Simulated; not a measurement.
Property card for Cu3Pd

Cu₃Pd:
```
CELL_PARAMETERS angstrom
      3.65480     0.00000     0.00000
      0.00000     3.65480     0.00000
      0.00000     0.00000     3.65480
ATOMIC_POSITIONS crystal
  Pd 0.00000 0.00000 0.00000
  Cu 0.00000 0.50000 0.50000
  Cu 0.50000 0.00000 0.50000
  Cu 0.50000 0.50000 0.00000
```

Space group Pm-3m (No. 221), Cu3Au type; conventional cell a = b = c = 3.655 Å, α = β = γ = 90.00°.

Method: plane-wave PAW PBEsol. Structure relaxed to zero pressure with the same functional. Other levels are named where they apply.

Cell and energy:

```json
{
  "volume_per_atom": "12.20 Å³",
  "density": "10.10 g/cm³",
  "Formation energy from the elements (no fitted shifts)": "-0.093 eV/atom"
}
```

Electronic structure:

```json
{
  "electronic_character": "metallic (no gap)",
  "Density of states at the Fermi level": "0.49 states/eV per atom (mean over ±0.08 eV)",
  "Gap with spin–orbit coupling": "none (metallic)"
}
```

Mechanics:

```json
{
 "Bulk modulus (Birch–Murnaghan fit)": "1770 kbar",
 "Pressure derivative B′": "5.1",
 "Elastic constants (relaxed ions, GPa)": "C11 = 220, C12 = 156, C44 = 87.8",
 "mechanical_stability": "stable (all eigenvalues of C positive)",
 "hill_bulk_and_shear_moduli": "177 and 58.8 GPa",
 "Young's modulus": "159 GPa",
 "Poisson's ratio": "0.35",
 "debye_temperature_from_the_elastic_constants": "351 K"
}
```

Phonons:

```json
{
  "highest_zone_centre_frequency": "250 cm⁻¹",
  "zone_centre_stability": "no imaginary mode at Γ"
}
```

Measured values beside these (the calculation is for a static lattice, so differences also hold thermal and zero-point effects unless the basis says static lattice):

| quantity | measured | PBEsol | basis and source |
|---|---|---|---|
| ΔH_f (eV/atom) | -0.08 | -0.09 | room temperature; 298 K; as given in Amanda Wang, Ryan Kingsbury, Matthew McDermott et al., Scientific Reports (2021), doi:10.1038/s41598-021-94550-5 |

The workflow started from an entry of the Crystallography Open Database (COD), which files this formula under 3 space groups. Whether it is the stable phase at ambient conditions was not checked. Symmetry was held in the PBEsol relaxation. No spin polarisation was allowed. As this level gives no gap, shear constants depend on the k-mesh and smearing (Fermi–Dirac, 0.1 eV here). As this level gives no gap, phonon frequencies hold no LO–TO term and depend on the k-mesh and smearing (Fermi–Dirac, 0.1 eV here). The references are the lowest solids computed at this level, not always the standard phases. Spin–orbit coupling is left out wherever it is not named.

Potentials: the later of the program's two PAW sets.
